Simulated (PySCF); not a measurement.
**C4N2 (SMILES N#CC#CC#N) at BLYP/cc-pVDZ**

Aim: the energy change on altering one bond length of C4N2 at BLYP/cc-pVDZ, from 2 runs. The job is set up through a Python script.

Program for the calculation: PySCF 2.14.0.

1 further run of the same task is left out (set aside as unsound or not needed).

## 1. Starting point

C4N2: 6 atoms, total charge 0, spin state singlet. As SMILES, `N#CC#CC#N`. The shape is that of a GFN2-xTB optimisation.

Bond lengths: N1–C2 1.149 Å, C2–C3 1.359 Å, C3–C4 1.215 Å, C4–C5 1.359 Å, C5–N6 1.149 Å. Angles: N1–C2–C3 179.7°, C2–C3–C4 179.5°, C3–C4–C5 179.3°, C4–C5–N6 179.9°.

## 2. A single-point energy at BLYP/cc-pVDZ

The input, input.py:

```python
from pyscf import gto, dft

mol = gto.M(
    atom='''
N      0.017410    -3.015110     0.784650
C      0.011690    -1.902480     0.497960
C      0.004600    -0.587980     0.153080
C     -0.008180     0.589410    -0.147320
C     -0.011200     1.903060    -0.495720
N     -0.014320     3.013100    -0.792650
''',
    max_memory=1860,
    charge=0,
    verbose=3,
    basis='cc-pvdz',
)

mf = dft.RKS(mol)
mf.xc = 'blyp'
mf.grids.level = 5
mf.conv_tol = 1e-10
mf.kernel()
if not mf.converged:
    mf = mf.newton().run(mf.mo_coeff, mf.mo_occ)

e_final = mf.e_tot
print('E = %.10f Eh' % e_final)
```

The run is started by

```console
OMP_NUM_THREADS=1 python input.py
```

The log of the run:

```text
converged SCF energy = -261.776970531155
E = -261.7769705312 Eh
```

Wall time 22 s (1 thread of Intel Xeon at 2.70GHz, shared host); peak memory 0.42 GiB.

## 3. The distorted shape, same level

The input, job.py:

```python
from pyscf import gto, dft

molecule = gto.M(
    atom='''
N    0.017878  -3.181585   0.829181
C    0.012158  -2.068955   0.542491
C    0.005068  -0.754455   0.197611
C   -0.007712   0.422935  -0.102789
C   -0.010732   1.736585  -0.451189
N   -0.014320   3.013100  -0.792650
''',
    max_memory=1860,
    verbose=4,
    charge=0,
    basis='cc-pvdz',
    spin=0,
)

mf = dft.RKS(molecule, xc='blyp')
mf.grids.level = 5
mf.conv_tol = 1e-10
mf.kernel()
if not mf.converged:
    mf = mf.newton().run(mf.mo_coeff, mf.mo_occ)

energy = mf.e_tot
print(f'total energy: {energy:.8f} hartree')
```

The run is started by

```console
OMP_NUM_THREADS=1 python job.py
```

The log of the run:

```text
PySCF version 2.14.0

[INPUT] num. atoms = 6
[INPUT] num. electrons = 38
[INPUT] charge = 0
[INPUT] spin (= nelec alpha-beta = 2S) = 0
[INPUT] symmetry False subgroup None
[INPUT] Mole.unit = angstrom
[INPUT] Symbol           X                Y                Z      unit          X                Y                Z       unit  Magmom
[INPUT]  1 N      0.017878000000  -3.181585000000   0.829181000000 AA    0.033784523655  -6.012324292024   1.566924997693 Bohr   0.0
[INPUT]  2 C      0.012158000000  -2.068955000000   0.542491000000 AA    0.022975290222  -3.909758314050   1.025159415041 Bohr   0.0
[INPUT]  3 C      0.005068000000  -0.754455000000   0.197611000000 AA    0.009577131999  -1.425713323309   0.373430669201 Bohr   0.0
[INPUT]  4 C     -0.007712000000   0.422935000000  -0.102789000000 AA   -0.014573567873   0.799231318493  -0.194243058618 Bohr   0.0
[INPUT]  5 C     -0.010732000000   1.736585000000  -0.451189000000 AA   -0.020280540769   3.281670042028  -0.852623640416 Bohr   0.0
[INPUT]  6 N     -0.014320000000   3.013100000000  -0.792650000000 AA   -0.027060878104   5.693933785927  -1.497891412636 Bohr   0.0

nuclear repulsion = 141.00046067217
number of shells = 30
number of NR pGTOs = 156
number of NR cGTOs = 84
basis = cc-pvdz
ecp = {}

******** <class 'pyscf.dft.rks.RKS'> ********
method = RKS
initial guess = minao
damping factor = 0
level_shift factor = 0
DIIS = <class 'pyscf.scf.diis.CDIIS'>
diis_start_cycle = 1
diis_space = 8
diis_damp = 0
SCF conv_tol = 1e-10
SCF conv_tol_grad = None
SCF max_cycles = 50
direct_scf = True
direct_scf_tol = 1e-13
XC library pyscf.dft.libxc version 7.0.0
    S. Lehtola, C. Steigemann, M. J.T. Oliveira, and M. A.L. Marques.,  SoftwareX 7, 1–5 (2018)
XC functionals = blyp
    A. D. Becke.,  Phys. Rev. A 38, 3098 (1988)
    C. Lee, W. Yang, and R. G. Parr.,  Phys. Rev. B 37, 785 (1988)
    B. Miehlich, A. Savin, H. Stoll, and H. Preuss.,  Chem. Phys. Lett. 157, 200 (1989)
radial grids:
    Treutler-Ahlrichs [JCP 102, 346 (1995); DOI:10.1063/1.469408] (M4) radial grids

becke partition: Becke, JCP 88, 2547 (1988); DOI:10.1063/1.454033
pruning grids: <function nwchem_prune>
grids dens level: 5
symmetrized grids: False
atomic radii adjust function: <function treutler_atomic_radii_adjust>
small_rho_cutoff = 0
Set gradient conv threshold to 1e-05
Initial guess from minao.
tot grids = 256144
init E= -262.506974711817
  HOMO = -0.292045522290558  LUMO = -0.152975212141299  gap/eV = 3.78430
cycle= 1 E= -261.70061649838  delta_E= 0.806  |g|= 0.443  |ddm|= 4.36
  HOMO = -0.243481689897782  LUMO = -0.133914225547447  gap/eV = 2.98148
cycle= 2 E= -261.132433326124  delta_E= 0.568  |g|= 1.55  |ddm|=    3
  HOMO = -0.269621875313215  LUMO = -0.140949036555835  gap/eV = 3.50137
cycle= 3 E= -261.72174022361  delta_E= -0.589  |g|= 0.341  |ddm|= 2.17
  HOMO = -0.272569840517817  LUMO = -0.14382638362471  gap/eV = 3.50329
cycle= 4 E= -261.725692246578  delta_E= -0.00395  |g|= 0.306  |ddm|= 0.517
  HOMO = -0.280693935266104  LUMO = -0.149677825254694  gap/eV = 3.56513
cycle= 5 E= -261.75109347092  delta_E= -0.0254  |g|= 0.0686  |ddm|= 0.325
  HOMO = -0.280809577155334  LUMO = -0.149581812843426  gap/eV = 3.57089
cycle= 6 E= -261.752219299323  delta_E= -0.00113  |g|= 0.0284  |ddm|= 0.078
  HOMO = -0.280322843815564  LUMO = -0.1491379624384  gap/eV = 3.56972
cycle= 7 E= -261.752349421745  delta_E= -0.00013  |g|= 0.0166  |ddm|= 0.036
  HOMO = -0.279692251090653  LUMO = -0.148631812305831  gap/eV = 3.56634
cycle= 8 E= -261.752433980308  delta_E= -8.46e-05  |g|= 0.00275  |ddm|= 0.0191
  HOMO = -0.279829790457572  LUMO = -0.148782237610403  gap/eV = 3.56599
cycle= 9 E= -261.752436073125  delta_E= -2.09e-06  |g|= 0.000233  |ddm|= 0.00528
  HOMO = -0.27982013240233  LUMO = -0.148772312964188  gap/eV = 3.56599
cycle= 10 E= -261.7524360836  delta_E= -1.05e-08  |g|= 9.6e-05  |ddm|= 0.000498
  HOMO = -0.279823707581129  LUMO = -0.148775000441206  gap/eV = 3.56602
cycle= 11 E= -261.752436085653  delta_E= -2.05e-09  |g|= 4.6e-05  |ddm|= 0.000178
  HOMO = -0.279823901627176  LUMO = -0.14877583206002  gap/eV = 3.56600
cycle= 12 E= -261.752436086435  delta_E= -7.83e-10  |g|= 2.68e-06  |ddm|= 6.6e-05
  HOMO = -0.279823710296571  LUMO = -0.148775589450472  gap/eV = 3.56600
cycle= 13 E= -261.752436086438  delta_E= -2.96e-12  |g|= 4.53e-07  |ddm|= 9.57e-06
  HOMO = -0.279823690611469  LUMO = -0.148775600634852  gap/eV = 3.56600
Extra cycle  E= -261.752436086438  delta_E= 5.68e-13  |g|= 1.96e-06  |ddm|= 2.36e-06
converged SCF energy = -261.752436086438
total energy: -261.75243609 hartree
```

It took 27 s on 1 thread of Intel Xeon at 2.70GHz, shared host; peak memory 0.42 GiB.

## 4. What came out

At BLYP/cc-pVDZ:

| quantity | value |
| --- | --- |
| first shape: total energy | -261.77697 Eh |
| first shape: dipole moment | 0.01 D |
| first shape: HOMO energy | -7.86 eV |
| first shape: LUMO energy | -3.62 eV |
| first shape: HOMO–LUMO gap | 4.24 eV |
| distorted shape: total energy | -261.75244 Eh |
| distorted shape: dipole moment | 0.09 D |
| distorted shape: HOMO energy | -7.61 eV |
| distorted shape: LUMO energy | -4.05 eV |
| distorted shape: HOMO–LUMO gap | 3.57 eV |
| energy change with the C5–N6 bond stretched from 1.149 to 1.321 Å | 0.668 eV |

With the C5–N6 bond stretched from 1.149 to 1.321 Å the energy rises by 0.67 eV (64.4 kJ/mol). The first shape isn't relaxed at this level, so the change isn't measured from a minimum. Mulliken charges (first shape) run from -0.37 on C2 to +0.37 on C3. Mulliken charges (distorted shape) run from -0.39 on C5 to +0.43 on C3.
